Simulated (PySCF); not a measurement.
## Working out the ionisation energy of O

O [He] 2s2 2p4 (3P) → O⁺ [He] 2s2 2p3 (4S). Computed with PySCF 2.14 in def2-TZVPPD (6s4p3d1f, 40 functions), with the non-relativistic Hamiltonian (point nucleus). Frozen: 1s2. Energies in hartree (1 hartree = 27.21139 eV):

| part | O (lower) | O⁺ (upper) |
| --- | --- | --- |
| UHF | -74.815953 | -74.374048 |
| CCSD correlation | -0.159263 | -0.111599 |
| (T) | -0.003070 | -0.001578 |

**Question.** What does Hartree-Fock give?

**Answer.** (-74.374048) − (-74.815953) = 0.441905 hartree = 12.025 eV.

**Question.** What do CCSD and CCSD(T) give?

**Answer.** The CCSD correlation energies differ by 0.047664 hartree = 1.297 eV and the triples by 0.001492 hartree = 0.041 eV, so CCSD gives 13.322 eV and CCSD(T) 13.363 eV.

Measured between the centres of the two terms (NIST): 13.608 eV, so CCSD(T) (valence) is off by -0.245 eV.

What remains against the reference includes basis incompleteness, the frozen core and higher excitations.
